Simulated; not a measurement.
**CHMg (doublet): from Hartree-Fock to the top rungs at angle C1–Mg2–H3 = 124.6°, 6-31G**

Aim: climb from Hartree-Fock through coupled cluster and multireference methods for CHMg (doublet) at one geometry and basis, and see what each rung misses.

Method: 6-31G, core rule «outside noble gas», up to 6 orbitals frozen; program: unnamed code, Gaussian basis.

Plan: UHF; CCSD(T) on ROHF; CCSD(T) on UHF; BCCD(T) on ROHF; CISD as a restricted active space (open shells left free, so some higher excitations enter); CCSDT(Q) on ROHF; CCSDT(Q) on UHF; CCSDTQ on ROHF; CCSDTQ on UHF; CASSCF and MRCISD+Q, 3 electrons in 3 orbitals; CASSCF and NEVPT2, 3 electrons in 3 orbitals; Full CI.

29 further runs of the same task are left out: 12 for a known fault of the program, 14 that didn't finish, 3 set aside as unsound or not needed. Runs told in other sessions of the task aren't counted.

### Step 1. What is computed

The geometry derives from a PBE0/def2-TZVP stationary point (not a proven minimum). One angle is set to the value named; bond lengths are kept.

3 atoms, charge 0, spin multiplicity 2.

Atoms are counted from 1 here; the program's logs count them from 0.

Bond lengths: C1–Mg2 2.097 Å, Mg2–H3 1.697 Å. Angles: C1–Mg2–H3 124.6°.

In the tables R marks a restricted open-shell determinant and U an unrestricted one; 'pair' is the active space of 3 electrons in 3 orbitals; energies count from the table's Hartree-Fock row.

### Step 2. UHF

The input, in.yaml:

```yaml
crystal:
  periodic: [false, false, false]
  atoms:
    - {symbol: C, position_ang: [0.639771, 0.000000, 1.299713]}
    - {symbol: Mg, position_ang: [-0.334966, 0.000000, -0.556887]}
    - {symbol: H, position_ang: [0.453646, 0.000000, -2.058971]}
basis:
  gaussian: {orbitals: 6-31G}
magnetization: {spin_polarized: true, initial_magnetization: 1}
hamiltonian: {xc: hf}
output: {orbitals: {seedname: orbitals}}
```

Launch:

```
$ dft run in.yaml --threads 1 --pin off --events-out ev --progress --plain --max-ram 2393MiB
```

The program printed, cut to the lines that bear on the results:

```text
Functional definition: HF
  name "HF"
  cite "Fock, Z. Phys. 61, 126 (1930) doi:10.1007/BF01340294"
  parent pbe
[...]
291 factors; integrals over basis functions are off by at most 1.1e-4 eV
[...]
mean field -6471.53945610 eV, -237.8246884445 hartree, gradient 5.4e-6 eV, S^2 1.658294; 9 other end points of the search recorded, 0 dependent functions left out
reference -6471.53945610 eV, -237.8246884445 hartree; 10, 9 occupied and 14, 15 virtual orbitals, 291 factors
Total energy: -6471.53945610 eV, -237.8246884445 hartree
```

Wall time 0.55 s (1 thread of Arm Neoverse V2, shared host).

From the report: ⟨S²⟩ of the determinant 1.658 (pure doublet: 0.75). The determinant of HF (⟨S²⟩ 1.66) is far from a pure spin state, so its energy mixes those of several spin states; that is harmless only where they are near-degenerate.

### Step 3. CCSD(T) on ROHF

in.yaml, as its differences from that of step 2:

```diff
@@ -8,4 +8,3 @@
   gaussian: {orbitals: 6-31G}
-magnetization: {spin_polarized: true, initial_magnetization: 1}
-hamiltonian: {xc: hf}
-output: {orbitals: {seedname: orbitals}}
+magnetization: {spin_polarized: false, initial_magnetization: 1}
+correlation: {method: ccsd_t, electrons: outside_noble_gas}
```

Same command.

The program printed, cut to the lines that bear on the results:

```text
Functional definition: HF
  name "HF"
  cite "Fock, Z. Phys. 61, 126 (1930) doi:10.1007/BF01340294"
  parent pbe
[...]
291 factors; integrals over basis functions are off by at most 1.1e-4 eV
[...]
mean field -6470.76922508 eV, -237.7963829766 hartree, gradient 4.1e-6 eV, S^2 0.750000; 17 other end points of the search recorded, 0 dependent functions left out
[...]
6 core orbitals not correlated: weight in the atoms' cores, before any rotation towards them, 1.000 or more for the frozen orbitals, at most 0.000 for the correlated occupied ones
reference -6470.76922508 eV, -237.7963829766 hartree; 4, 3 occupied and 14, 15 virtual orbitals, 291 factors
second order -1.76163365 eV of doubles, -0.00868526 eV of singles
cycle   1  -2.56167981 eV  change   -8.5e-7 eV  update   5.3e-6
perturbative correction -0.08119442 eV, -0.0029838399 hartree
Total energy: -6473.41209931 eV, -237.8935068132 hartree
```

Run time: 2.1 s. Hardware: 1 thread of Arm Neoverse V2, shared host.

From the report: correlation -2.6429 eV; T1 0.058; largest double amplitude 0.09.

### Step 4. CCSD(T) on UHF

in.yaml, as its differences from that of step 3:

```diff
@@ -8,3 +8,3 @@
   gaussian: {orbitals: 6-31G}
-magnetization: {spin_polarized: false, initial_magnetization: 1}
+magnetization: {spin_polarized: true, initial_magnetization: 1}
 correlation: {method: ccsd_t, electrons: outside_noble_gas}
```

Launched as before.

The program printed, cut to the lines that bear on the results:

```text
Functional definition: HF
  name "HF"
  cite "Fock, Z. Phys. 61, 126 (1930) doi:10.1007/BF01340294"
  parent pbe
[...]
291 factors; integrals over basis functions are off by at most 1.1e-4 eV
[...]
mean field -6471.53945610 eV, -237.8246884445 hartree, gradient 2.5e-6 eV, S^2 1.658294; 25 other end points of the search recorded, 0 dependent functions left out
determinant -6471.53945610 eV, -237.8246884445 hartree, with singles and doubles -6473.78567544 eV, -237.9072354830 hartree
[...]
second order -1.44646864 eV of doubles, -0.00000000 eV of singles
cycle   1  -2.61120545 eV  change    1.7e-6 eV  update   2.8e-6
[...]
cycle   9  -2.61119134 eV  change    1.4e-6 eV  update   4.7e-7
perturbative correction -0.40664208 eV, -0.0149438208 hartree
WARN: the results are in doubt because among natural orbitals full CI differs from the method by +1.213 eV
Total energy: -6474.55728951 eV, -237.9355917770 hartree
In doubt: among natural orbitals full CI differs from the method by +1.213 eV
```

Wall time 6 s (1 thread of Arm Neoverse V2, shared host).

From the report: ⟨S²⟩ of the determinant 1.658 (pure doublet: 0.75); correlation -3.0178 eV; T1 0.091; largest double amplitude 0.35. The determinant of CCSD(T) (⟨S²⟩ 1.66) is far from a pure spin state, so its energy mixes those of several spin states; high orders of coupled cluster remove much of that, low ones don't. The program marks this result as in doubt; its last lines say why.

### Step 5. BCCD(T) on ROHF

in.yaml, as its differences from that of step 4:

```diff
@@ -8,3 +8,3 @@
   gaussian: {orbitals: 6-31G}
-magnetization: {spin_polarized: true, initial_magnetization: 1}
-correlation: {method: ccsd_t, electrons: outside_noble_gas}
+magnetization: {spin_polarized: false, initial_magnetization: 1}
+correlation: {method: bccd_t, electrons: outside_noble_gas}
```

Same command.

The program printed, cut to the lines that bear on the results:

```text
Functional definition: HF
  name "HF"
  cite "Fock, Z. Phys. 61, 126 (1930) doi:10.1007/BF01340294"
  parent pbe
[...]
291 factors; integrals over basis functions are off by at most 1.1e-4 eV
[...]
mean field -6470.76922508 eV, -237.7963829766 hartree, gradient 4.1e-6 eV, S^2 0.750000; 17 other end points of the search recorded, 0 dependent functions left out
[...]
reference -6470.76922508 eV, -237.7963829766 hartree; 4, 3 occupied and 14, 15 virtual orbitals, 291 factors
second order -1.76163365 eV of doubles, -0.00868526 eV of singles
cycle   1  -2.56136976 eV  change    3.1e-4 eV  update   2.3e-2
[...]
cycle  23  -2.54958653 eV  change    1.3e-6 eV  update   6.5e-6
perturbative correction -0.08694239 eV, -0.0031950737 hartree
Total energy: -6473.40575399 eV, -237.8932736272 hartree
```

Wall time 2.2 s (1 thread of Arm Neoverse V2, shared host).

From the report: correlation -2.6365 eV; largest double amplitude 0.09.

### Step 6. CISD as a restricted active space (open shells left free, so some higher excitations enter)

in.yaml, as its differences from that of step 5:

```diff
@@ -9,2 +9,2 @@
 magnetization: {spin_polarized: false, initial_magnetization: 1}
-correlation: {method: bccd_t, electrons: outside_noble_gas}
+correlation: {active_space: {ras: {orbitals: [3, 1, 14], electrons: 7, max_holes: 2, max_particles: 2}, fixed_orbitals: true}}
```

Same command.

The program printed, cut to the lines that bear on the results:

```text
Functional definition: HF
  name "HF"
  cite "Fock, Z. Phys. 61, 126 (1930) doi:10.1007/BF01340294"
  parent pbe
[...]
291 factors; integrals over basis functions are off by at most 1.1e-4 eV
[...]
mean field -6470.76922508 eV, -237.7963829766 hartree, gradient 4.1e-6 eV, S^2 0.750000; 13 other end points of the search recorded, 0 dependent functions left out
reference -6470.76922508 eV, -237.7963829766 hartree; 10, 9 occupied and 14, 15 virtual orbitals, 291 factors
state -6473.18985791 eV, -237.8853395924 hartree
Total energy: -6473.18985791 eV, -237.8853395924 hartree
```

Run time: 0.79 s. Hardware: 1 thread of Arm Neoverse V2, shared host.

From the report: 2,866 determinants.

### Step 7. CCSDT(Q) on ROHF

in.yaml, as its differences from that of step 6:

```diff
@@ -9,2 +9,2 @@
 magnetization: {spin_polarized: false, initial_magnetization: 1}
-correlation: {active_space: {ras: {orbitals: [3, 1, 14], electrons: 7, max_holes: 2, max_particles: 2}, fixed_orbitals: true}}
+correlation: {method: ccsdt_q, electrons: outside_noble_gas}
```

The command is unchanged.

The program printed, cut to the lines that bear on the results:

```text
Functional definition: HF
  name "HF"
  cite "Fock, Z. Phys. 61, 126 (1930) doi:10.1007/BF01340294"
  parent pbe
[...]
515 factors; integrals over basis functions are off by at most 8.8e-8 eV
[...]
mean field -6470.76942727 eV, -237.7963904072 hartree, gradient 4.0e-6 eV, S^2 0.750000; 17 other end points of the search recorded, 0 dependent functions left out
[...]
reference -6470.76942727 eV, -237.7963904072 hartree; 4, 3 occupied and 14, 15 virtual orbitals, 515 factors
second order -1.76164727 eV of doubles, -0.00868513 eV of singles
cycle   1  -2.18902147 eV  change   -4.2e-1 eV  update   8.7e-2
[...]
cycle   2  -2.67630683 eV  change   -2.3e-8 eV  update   5.1e-7
perturbative correction -0.00837316 eV, -0.0003077079 hartree
Total energy: -6473.45410727 eV, -237.8950505772 hartree
```

It took 7 s on 1 thread of Arm Neoverse V2, shared host.

From the report: correlation -2.6847 eV; T1 0.065; largest double amplitude 0.12.

### Step 8. CCSDT(Q) on UHF

in.yaml, as its differences from that of step 7:

```diff
@@ -8,3 +8,3 @@
   gaussian: {orbitals: 6-31G}
-magnetization: {spin_polarized: false, initial_magnetization: 1}
+magnetization: {spin_polarized: true, initial_magnetization: 1}
 correlation: {method: ccsdt_q, electrons: outside_noble_gas}
```

The command is unchanged.

The program printed, cut to the lines that bear on the results:

```text
Functional definition: HF
  name "HF"
  cite "Fock, Z. Phys. 61, 126 (1930) doi:10.1007/BF01340294"
  parent pbe
[...]
515 factors; integrals over basis functions are off by at most 8.8e-8 eV
[...]
mean field -6471.53966792 eV, -237.8246962289 hartree, gradient 2.5e-6 eV, S^2 1.658296; 25 other end points of the search recorded, 0 dependent functions left out
determinant -6471.53966792 eV, -237.8246962289 hartree, with singles and doubles -6473.78589417 eV, -237.9072435209 hartree
[...]
second order -1.44647739 eV of doubles, -0.00000000 eV of singles
cycle   1  -1.81199001 eV  change   -3.7e-1 eV  update   7.4e-2
[...]
perturbative correction -0.01445695 eV, -0.0005312832 hartree
the amplitudes ended above the screening CCSD energy; trying again from the screening CCSD amplitudes
[...]
cycle  36  -3.10766162 eV  change   -8.5e-8 eV  update   3.1e-7
WARN: the amplitudes ended 0.706 eV above the screening CCSD of this reference; a lower solution may exist
Total energy: -6473.45909169 eV, -237.8952337513 hartree
```

It took 15 s on 1 thread of Arm Neoverse V2, shared host.

From the report: ⟨S²⟩ of the determinant 1.658 (pure doublet: 0.75); correlation -1.9194 eV; T1 0.209; largest double amplitude 0.15. The determinant of CCSDT(Q) (⟨S²⟩ 1.66) is far from a pure spin state, so its energy mixes those of several spin states; high orders of coupled cluster remove much of that, low ones don't. The report marks this result as in doubt.

### Step 9. CCSDTQ on ROHF

in.yaml, as its differences from that of step 8:

```diff
@@ -8,3 +8,3 @@
   gaussian: {orbitals: 6-31G}
-magnetization: {spin_polarized: true, initial_magnetization: 1}
-correlation: {method: ccsdt_q, electrons: outside_noble_gas}
+magnetization: {spin_polarized: false, initial_magnetization: 1}
+correlation: {method: ccsdtq, electrons: outside_noble_gas}
```

Same command.

The program printed, cut to the lines that bear on the results:

```text
Functional definition: HF
  name "HF"
  cite "Fock, Z. Phys. 61, 126 (1930) doi:10.1007/BF01340294"
  parent pbe
[...]
515 factors; integrals over basis functions are off by at most 8.8e-8 eV
[...]
mean field -6470.76942727 eV, -237.7963904072 hartree, gradient 4.0e-6 eV, S^2 0.750000; 17 other end points of the search recorded, 0 dependent functions left out
[...]
6 core orbitals not correlated: weight in the atoms' cores, before any rotation towards them, 1.000 or more for the frozen orbitals, at most 0.000 for the correlated occupied ones
reference -6470.76942727 eV, -237.7963904072 hartree; 4, 3 occupied and 14, 15 virtual orbitals, 515 factors
second order -1.76164727 eV of doubles, -0.00868513 eV of singles
cycle   1  -2.18902147 eV  change   -4.2e-1 eV  update   8.7e-2
[...]
cycle  78  -2.68663213 eV  change   -2.4e-7 eV  update   8.5e-7
Total energy: -6473.45605940 eV, -237.8951223168 hartree
```

Run time: 42 s. Hardware: 1 thread of Arm Neoverse V2, shared host.

From the report: correlation -2.6866 eV; T1 0.065; largest double amplitude 0.12.

(Continued in part 2 of 3.)
